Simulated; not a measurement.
# PH+ (doublet): correlated methods under varied settings at distance P1–H2 = 1.779 Å

Aim: run PH+ (doublet) at one geometry under a spread of methods and options, and see what each costs and gives.

The runs use an electronic-structure code, Gaussian basis; the settings change from run to run.

27 further runs of the same task are left out: 1 for a known fault of the program, 20 that didn't finish, 6 set aside as unsound or not needed.

## 1. What is computed

The geometry derives from a PBE0/def2-TZVP stationary point (not a proven minimum). One bond is set to the value named and the two fragments are kept rigid.

2 atoms, charge 1, spin multiplicity 2.

Atoms are counted from 1 here; the program's logs count them from 0.

No contacts short enough for the rule that draws bonds.

As a file:

```xyz
2
charge 1, multiplicity 2
P     0.0000    0.0000    0.0000
H     0.0000    0.0000    1.7790
```

## 2. MP2 on UHF/cc-pVTZ

Input file in.yaml:

```yaml
crystal:
  periodic: [false, false, false]
  atoms:
    - {symbol: P, position_ang: [0.000000, 0.000000, 0.000000]}
    - {symbol: H, position_ang: [0.000000, 0.000000, 1.779000]}
basis:
  gaussian: {orbitals: cc-pVTZ}
total_charge: 1
magnetization: {spin_polarized: true, initial_magnetization: 1}
correlation: {method: mp2, electrons: all}
output: {forces: true}
```

Command:

```sh
$ dft run in.yaml --threads 1 --pin off --events-out ev --progress --plain --max-ram 2393MiB
```

Standard output:

```text
Functional definition: HF
  name "HF"
  cite "Fock, Z. Phys. 61, 126 (1930) doi:10.1007/BF01340294"
  parent pbe
  exchange = exact_x
  correlation = 0
266 factors; integrals over basis functions are off by at most 1.4e-3 eV
mean field evaluation 1: about -9276.2921 eV, gradient 5.5e0 eV
mean field evaluation 2: about -9276.2933 eV, gradient 5.5e0 eV
mean field evaluation 4: about -9276.6113 eV, gradient 5.0e-1 eV
mean field evaluation 8: about -9276.6171 eV, gradient 1.1e-2 eV
mean field evaluation 16: about -9276.6149 eV, gradient 4.1e-1 eV
mean field evaluation 32: about -9276.2921 eV, gradient 5.5e0 eV
mean field evaluation 64: about -9276.6172 eV, gradient 4.7e-1 eV
mean field -9276.62062617 eV, -340.9095200923 hartree, gradient 2.9e-6 eV, S^2 0.853900; 8 other end points of the search recorded, 0 dependent functions left out
reference -9276.62062617 eV, -340.9095200923 hartree; 8, 7 occupied and 40, 41 virtual orbitals, 266 factors
second order -3.55660477 eV of doubles, -0.00000000 eV of singles
the calculation of the forces begins
Total energy: -9280.17723094 eV, -341.0402229069 hartree
Atom 0 at     0.000000     0.000000     0.000000 Å, force    -0.000000     0.000000     3.812215 eV/Å
Atom 1 at     0.000000     0.000000     1.779000 Å, force     0.000000    -0.000000    -3.812215 eV/Å
Dipole moment:    -0.000000     0.016204     0.128379 e Å
```

Wall time 0.63 s (1 thread of Arm Neoverse V1, shared host).

From the report: ⟨S²⟩ of the determinant 0.854 (pure doublet: 0.75).

## 3. CCSDT on ROHF/6-31G

Input file in.yaml:

```yaml
crystal:
  periodic: [false, false, false]
  atoms:
    - {symbol: P, position_ang: [0.000000, 0.000000, 0.000000]}
    - {symbol: H, position_ang: [0.000000, 0.000000, 1.779000]}
basis:
  gaussian: {orbitals: 6-31G}
total_charge: 1
magnetization: {spin_polarized: false, initial_magnetization: 1}
correlation: {method: ccsdt, electrons: all}
output: {forces: true}
```

The command is unchanged.

Standard output, shortened:

```text
Functional definition: HF
  name "HF"
  cite "Fock, Z. Phys. 61, 126 (1930) doi:10.1007/BF01340294"
  parent pbe
[...]
281 factors; integrals over basis functions are off by at most 6.9e-8 eV
[...]
mean field -9275.12405920 eV, -340.8545222706 hartree, gradient 8.1e-7 eV, S^2 0.750000; 3 other end points of the search recorded, 0 dependent functions left out
[...]
determinant -9275.12405920 eV, -340.8545222706 hartree, with singles and doubles -9276.75983093 eV, -340.9146357732 hartree
determinant -9272.20745092 eV, -340.7473388933 hartree, with singles and doubles -9273.58890148 eV, -340.7981062651 hartree
reference -9275.12405920 eV, -340.8545222706 hartree; 8, 7 occupied and 7, 8 virtual orbitals, 281 factors
second order -1.07150398 eV of doubles, -0.00874135 eV of singles
cycle   1  -1.39253367 eV  change   -3.1e-1 eV  update   6.3e-2
[...]
cycle  13  -1.64991985 eV  change    3.7e-7 eV  update   6.9e-7
[...]
Total energy: -9276.77397905 eV, -340.9151557069 hartree
Atom 0 at     0.000000     0.000000     0.000000 Å, force    -0.000000     0.000000     2.286342 eV/Å
Atom 1 at     0.000000     0.000000     1.779000 Å, force     0.000000    -0.000000    -2.286342 eV/Å
Dipole moment:     0.000000    -0.000000     0.136385 e Å
```

Run time: 3.7 s. Hardware: 1 thread of Arm Neoverse V1, shared host.

From the report: correlation -1.6499 eV; T1 0.011; largest double amplitude 0.18.

## 4. CCSDT on UHF/cc-pVTZ-DK

Input file in.yaml:

```yaml
crystal:
  periodic: [false, false, false]
  atoms:
    - {symbol: P, position_ang: [0.000000, 0.000000, 0.000000]}
    - {symbol: H, position_ang: [0.000000, 0.000000, 1.779000]}
basis:
  gaussian: {orbitals: cc-pVTZ-DK}
total_charge: 1
magnetization: {spin_polarized: true, initial_magnetization: 1}
correlation: {method: ccsdt, electrons: valence}
accuracy: high
scf: {lower_state_search: off}
```

The command is unchanged.

Standard output, shortened:

```text
Functional definition: HF
  name "HF"
  cite "Fock, Z. Phys. 61, 126 (1930) doi:10.1007/BF01340294"
  parent pbe
[...]
607 factors; integrals over basis functions are off by at most 3.9e-9 eV
[...]
mean field -9298.80870215 eV, -341.7249168451 hartree, gradient 2.5e-8 eV, S^2 0.772806; 0 other end points of the search recorded, 0 dependent functions left out
5 core orbitals not correlated: weight in the atoms' cores, before any rotation towards them, 1.000 or more for the frozen orbitals, at most 0.000 for the correlated occupied ones
reference -9298.80870215 eV, -341.7249168451 hartree; 3, 2 occupied and 40, 41 virtual orbitals, 607 factors
second order -2.51822898 eV of doubles, -0.00000000 eV of singles
cycle   1  -3.01124548 eV  change   -4.9e-1 eV  update   6.9e-2
[...]
cycle  32  -3.42523888 eV  change   5.8e-11 eV  update  3.0e-11
Total energy: -9302.23394103 eV, -341.8507920523 hartree
Relativity: scalar
Checks for a lower state left out: stability, starts, cluster_reference, orbital_swaps, neighbouring_geometries, increment
```

It took 9 s on 1 thread of Arm Neoverse V1, shared host.

From the report: ⟨S²⟩ of the determinant 0.773 (pure doublet: 0.75); correlation -3.4252 eV; T1 0.019; largest double amplitude 0.14.

## 5. CISD/def2-SVPD

Input file in.yaml:

```yaml
crystal:
  periodic: [false, false, false]
  atoms:
    - {symbol: P, position_ang: [0.000000, 0.000000, 0.000000]}
    - {symbol: H, position_ang: [0.000000, 0.000000, 1.779000]}
basis:
  gaussian: {orbitals: def2-SVPD, fitting: {mean_field: def2-universal-jkfit}, point_charges: [{charge: 0.50, position_ang: [4.393, -0.650, 0.719]}]}
total_charge: 1
magnetization: {spin_polarized: false, initial_magnetization: 1}
correlation: {active_space: {ras: {orbitals: [7, 1, 24], electrons: 15, max_holes: 2, max_particles: 2}, fixed_orbitals: true}}
scf: {lower_state_search: off}
output: {forces: true}
```

Launched as before.

Standard output, shortened:

```text
Functional definition: HF
  name "HF"
  cite "Fock, Z. Phys. 61, 126 (1930) doi:10.1007/BF01340294"
  parent pbe
[...]
146 factors; integrals over basis functions are off by at most 5.4e-1 eV
[...]
mean field -9271.67506041 eV, -340.7277739031 hartree, gradient 2.4e-6 eV, S^2 0.750000; 0 other end points of the search recorded, 0 dependent functions left out
reference -9271.67506041 eV, -340.7277739031 hartree; 8, 7 occupied and 24, 25 virtual orbitals, 146 factors
state -9274.82173010 eV, -340.8434118813 hartree
[...]
Total energy: -9274.82173010 eV, -340.8434118813 hartree
Atom 0 at     0.000000     0.000000     0.000000 Å, force    -0.275493     0.040763     3.232579 eV/Å
Atom 1 at     0.000000     0.000000     1.779000 Å, force    -0.041165     0.006091    -3.267736 eV/Å
Dipole moment:    -0.059769     0.008844     0.133718 e Å
Checks for a lower state left out: starts, cluster_reference, orbital_swaps, neighbouring_geometries, increment
```

Wall time 5.5 s (1 thread of Arm Neoverse V1, shared host).

From the report: 73,616 determinants.

## 6. All runs side by side

```
                                 level  correlated  functions  energy (eV)    time
                    MP2 on UHF/cc-pVTZ         all         48   -9280.1772  0.63 s
                   CCSDT on ROHF/6-31G         all         15   -9276.7740   3.7 s
               CCSDT on UHF/cc-pVTZ-DK     valence         48   -9302.2339     9 s
CISD/def2-SVPD (beside a point charge)         all         32   -9274.8217   5.5 s
```

## 7. What came out

| quantity | value |
| --- | --- |
| runs | 4 |
| quickest | MP2 on UHF/cc-pVTZ, 0.63 s |
| slowest | CCSDT on UHF/cc-pVTZ-DK, 9 s |

**Reading.** Total energies in different bases, with other cores or another treatment of relativity can't be set against each other. CCSDT on UHF/cc-pVTZ-DK took 14 times as long as MP2 on UHF/cc-pVTZ; the jobs differ in more than the method.
